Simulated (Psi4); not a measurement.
# HNC (hydrogen isocyanide) at B3LYP/6-31G(d) (spherical functions)

What is the vertical electron affinity of HNC (hydrogen isocyanide) at B3LYP/6-31G* (spherical functions)? 

The results are computed with Psi4 1.11.

**Experimental background.**

NIST CCCBDB quotes, for the gas: dipole moment 3.05 D.

How close the calculation comes is told below.

### 1 The system as given

HNC has 3 atoms, charge 0, and is taken as a singlet. As SMILES, `[C-]#[NH+]`. Geometry: relaxed at PBE0-D4/def2-TZVP.

Bond lengths: C1–N2 1.163 Å, N2–H3 0.997 Å. Angles: C1–N2–H3 180.0°.

### 2 A single-point energy at B3LYP/6-31G(d) (spherical functions)

File calc.py:

```python
import psi4

psi4.set_memory('1600 MB')
psi4.set_num_threads(1)
psi4.set_output_file('psi4.out', False)

mol = psi4.geometry("""
0 1
C     -1.17818755     1.66961083    -0.45644445
N      0.05935630    -0.08328023     0.02305466
H      1.11883125    -1.58633060     0.43338979
units bohr
symmetry c1
""")

options = {'puream': True, 'e_convergence': 1e-09, 'd_convergence': 1e-08, 'scf_type': 'pk', 'dft_radial_points': 99, 'dft_spherical_points': 590}
psi4.set_options(options)

e, wfn = psi4.energy("b3lyp/6-31G*", return_wfn=True)
psi4.oeprop(wfn, "QUADRUPOLE", "DIPOLE", "WIBERG_LOWDIN_INDICES")
print(f'total energy {e:.8f} hartree = {e * 27.211386:.5f} eV')
for k, v in sorted(psi4.core.scalar_variables().items()):
    print(f'{k:45s} {v:18.10f}')
```

On the command line:

```bash
$ python calc.py
```

psi4.out:

```text
Psi4 1.11 release

   => Loading Basis Set <=

    Name: 6-31G*
    Role: ORBITAL
    Keyword: BASIS

         ---------------------------------------------------------
                                   SCF
                              RKS Reference
                        1 Threads,   1525 MiB Core
         ---------------------------------------------------------

  ==> Geometry <==

    Molecular point group: c1
    Full point group: Cs

    Geometry (in Bohr), charge = 0, multiplicity = 1:

       Center              X                  Y                   Z               Mass
    ------------   -----------------  -----------------  -----------------  -----------------
         C           -0.777173614186     1.032326445568     0.000000000000    12.000000000000
         N            0.545279297004    -0.724141471325    -0.000000000000    14.003074004430
         H            1.677371534871    -2.230258886505    -0.000000000000     1.007825032230

  Running in c1 symmetry.

  Rotational constants: A = 35034683.52045  B =      1.52824  C =      1.52824 [cm^-1]
  Rotational constants: A = 1050313388784.83606  B =  45815.61631  C =  45815.61431 [MHz]
  Nuclear repulsion =   24.287414512054756

  Charge       = 0
  Multiplicity = 1
  Electrons    = 14
  Nalpha       = 7
  Nbeta        = 7

  ==> Algorithm <==

  SCF Algorithm Type is PK.
  DIIS enabled.
  MOM disabled.
  Fractional occupation disabled.
  Guess Type is SAD.
  Energy threshold   = 1.00e-09
  Density threshold  = 1.00e-08
  Integral threshold = 1.00e-12

  ==> Primary Basis <==

  Basis Set: 6-31G*
    Blend: 6-31G*
    Number of shells: 14
    Number of basis functions: 30
    Number of Cartesian functions: 32
    Spherical Harmonics?: true
    Max angular momentum: 2

  ==> DFT Potential <==

   => LibXC <=

    Version 7.1.2

   => Composite Functional: B3LYP <=

    B3LYP Hyb-GGA Exchange-Correlation Functional

    Deriv               =              1
    GGA                 =           TRUE
    Meta                =          FALSE

    Exchange Hybrid     =           TRUE
    MP2 Hybrid          =          FALSE

   => Exchange Functionals <=

    0.0800   Slater exchange
    0.7200         Becke 88

   => Exact (HF) Exchange <=

    0.2000               HF

   => Correlation Functionals <=

    0.1900   Vosko, Wilk & Nusair (VWN5_RPA)
    0.8100   Lee, Yang & Parr

   => LibXC Density Thresholds  <==

    XC_HYB_GGA_XC_B3LYP:  1.00E-15

   => Molecular Quadrature <=

    Radial Scheme          =       TREUTLER
    Pruning Scheme         =           NONE
    Nuclear Scheme         =       TREUTLER

    Blocking Scheme        =         OCTREE
    BS radius alpha        =              1
    Pruning alpha          =              1
    Radial Points          =             99
    Spherical Points       =            590
    Total Points           =         165791
    Total Blocks           =           1286
    Max Points             =            256
    Max Functions          =             30
    Weights Tolerance      =       1.00E-15

  ==> Integral Setup <==

  Using in-core PK algorithm.
   Calculation information:
      Number of atoms:                   3
      Number of AO shells:              14
      Number of primitives:             34
      Number of atomic orbitals:        32
      Number of basis functions:        30

      Integral cutoff                 1.00e-12
      Number of threads:                 1

  Performing in-core PK
  Using 216690 doubles for integral storage.
  We computed 5565 shell quartets total.
  Whereas there are 5565 unique shell quartets.

  ==> DiskJK: Disk-Based J/K Matrices <==

    J tasked:                  Yes
    K tasked:                  Yes
    wK tasked:                  No
    Memory [MiB]:             1003
    Schwarz Cutoff:          1E-12

  Cached 100.0% of DFT collocation blocks in 0.138 [GiB].

  Minimum eigenvalue in the overlap matrix is 6.4034938666E-03.
  Reciprocal condition number of the overlap matrix is 1.7563431702E-03.
    Using symmetric orthogonalization.

  ==> Pre-Iterations <==

  SCF Guess: Superposition of Atomic Densities via on-the-fly atomic UHF (no occupation information).

   -------------------------
    Irrep   Nso     Nmo
   -------------------------
     A         30      30
   -------------------------
    Total      30      30
   -------------------------

  ==> Iterations <==

                        Total Energy        Delta E     RMS |[F,P]|

   @RKS iter SAD:   -92.92031184229447   -9.29203e+01   0.00000e+00
   @RKS iter   1:   -93.28964945100117   -3.69338e-01   1.54842e-02 ADIIS/DIIS
   @RKS iter   2:   -93.26359835435473    2.60511e-02   1.79438e-02 ADIIS/DIIS
   @RKS iter   3:   -93.37647753038684   -1.12879e-01   6.07582e-03 ADIIS/DIIS
   @RKS iter   4:   -93.39292588350338   -1.64484e-02   6.18117e-04 ADIIS/DIIS
   @RKS iter   5:   -93.39308001689793   -1.54133e-04   3.62301e-05 DIIS
   @RKS iter   6:   -93.39308062281330   -6.05915e-07   4.38831e-06 DIIS
   @RKS iter   7:   -93.39308063060464   -7.79134e-09   1.95222e-07 DIIS
   @RKS iter   8:   -93.39308063062877   -2.41300e-11   3.77204e-08 DIIS
   @RKS iter   9:   -93.39308063062930   -5.25802e-13   7.43070e-09 DIIS
  Energy and wave function converged.

  ==> Post-Iterations <==

   Electrons on quadrature grid:
      Ntotal   =   14.0000000153 ; deviation = 1.528e-08

    Orbital Energies [Eh]
    ---------------------

    Doubly Occupied:

       1A    -14.368932     2A    -10.228423     3A     -0.946489
       4A     -0.666732     5A     -0.373543     6A     -0.373543
       7A     -0.309008

    Virtual:

       8A      0.031552     9A      0.031552    10A      0.067401
      11A      0.349076    12A      0.517690    13A      0.551716
      14A      0.551716    15A      0.646167    16A      0.730912
      17A      0.730912    18A      0.932311    19A      1.200554
      20A      1.433994    21A      1.507616    22A      1.507616
      23A      1.517894    24A      1.517898    25A      1.941499
      26A      1.941499    27A      2.426512    28A      2.531343
      29A      2.531343    30A      3.109787

    Final Occupation by Irrep:
              A
    DOCC [     7 ]
    NA   [     7 ]
    NB   [     7 ]

  @RKS Final Energy:   -93.39308063062930

   => Energetics <=

    Nuclear Repulsion Energy =             24.2874145120547560
    One-Electron Energy =                -173.4799537746382043
    Two-Electron Energy =                  66.0099045717770849
    DFT Exchange-Correlation Energy =     -10.2104459398229501
    Empirical Dispersion Energy =           0.0000000000000000
    VV10 Nonlocal Energy =                  0.0000000000000000
    Total Energy =                        -93.3930806306292993

Computation Completed

Properties will be evaluated at   0.000000,   0.000000,   0.000000 [a0]

Properties computed using the SCF density matrix

 Multipole Moments:

 ------------------------------------------------------------------------------------
     Multipole            Electronic (a.u.)      Nuclear  (a.u.)        Total (a.u.)
 ------------------------------------------------------------------------------------

 L = 1.  Multiply by 2.5417464519 to convert [e a0] to [Debye]
 Dipole X            :         -0.1270651            0.8312849            0.7042198
 Dipole Y            :          0.1688834           -1.1052905           -0.9364071
 Dipole Z            :         -0.0000000           -0.0000000           -0.0000000
 Magnitude           :                                                    1.1716586

 ------------------------------------------------------------------------------------

	total time  =          3 seconds =       0.05 minutes

Properties will be evaluated at   0.000000,   0.000000,   0.000000 [a0]
OEProp: No title given, name of density matrix used for the following properties is 'SCF density'

 Multipole Moments:

 ------------------------------------------------------------------------------------
     Multipole            Electronic (a.u.)      Nuclear  (a.u.)        Total (a.u.)
 ------------------------------------------------------------------------------------

 L = 1.  Multiply by 2.5417464519 to convert [e a0] to [Debye]
 Dipole X            :         -0.1270651            0.8312849            0.7042198
 Dipole Y            :          0.1688834           -1.1052905           -0.9364071
 Dipole Z            :         -0.0000000           -0.0000000           -0.0000000
 Magnitude           :                                                    1.1716586

 L = 2.  Multiply by 1.3450342976 to convert [e a0^2] to [Debye ang]
 Quadrupole XX       :        -16.5523554            8.5188748           -8.0334806
 Quadrupole XY       :         10.6623785          -11.3187695           -0.6563910
 Quadrupole XZ       :          0.0000000           -0.0000000            0.0000000
 Quadrupole YY       :        -22.6915109           15.0389081           -7.6526028
 Quadrupole YZ       :         -0.0000000            0.0000000           -0.0000000
 Quadrupole ZZ       :         -8.5264998            0.0000000           -8.5264998
 Traceless XX        :         -0.6289000            0.6662805            0.0373805
 Traceless YY        :         -6.7680555            7.1863138            0.4182583
 Traceless ZZ        :          7.3969556           -7.8525943           -0.4556387

 ------------------------------------------------------------------------------------

  Wiberg Bond Indices using Orthogonal Lowdin Orbitals:

  Irrep: 1 Size: 3 x 3

                 1                   2                   3

    1     0.00000000000000     3.07229873321676     0.08527559708056
    2     3.07229873321676     0.00000000000000     0.86051649243083
    3     0.08527559708056     0.86051649243083     0.00000000000000

  Atomic Valences:

 #  #
 Irrep: 1
      1:    3.157574330297325
      2:    3.932815225647590
      3:    0.945792089511389
```

The script printed:

```text
total energy -93.39308063 hartree = -2541.35517 eV
CURRENT ENERGY                                    -93.3930806306
CURRENT REFERENCE ENERGY                          -93.3930806306
DD SOLVATION ENERGY                                 0.0000000000
DFT FUNCTIONAL TOTAL ENERGY                       -93.3930806306
DFT TOTAL ENERGY                                  -93.3930806306
DFT VV10 ENERGY                                     0.0000000000
DFT XC ENERGY                                     -10.2104459398
GRID ELECTRONS ALPHA                                7.0000000076
GRID ELECTRONS BETA                                 7.0000000076
GRID ELECTRONS TOTAL                               14.0000000153
NUCLEAR REPULSION ENERGY                           24.2874145121
ONE-ELECTRON ENERGY                              -173.4799537746
PCM POLARIZATION ENERGY                             0.0000000000
PE ENERGY                                           0.0000000000
SCF ITERATION ENERGY                              -93.3930806306
SCF ITERATIONS                                      9.0000000000
SCF TOTAL ENERGY                                  -93.3930806306
TWO-ELECTRON ENERGY                                66.0099045718
XC GRID RADIAL POINTS                              99.0000000000
XC GRID SPHERICAL POINTS                          590.0000000000
XC GRID TOTAL POINTS                           165791.0000000000
```

Run time: 4.8 s. Hardware: 1 thread of Intel Xeon at 2.70GHz, shared host; peak memory 0.35 GiB.

[end of part 1 of 2]
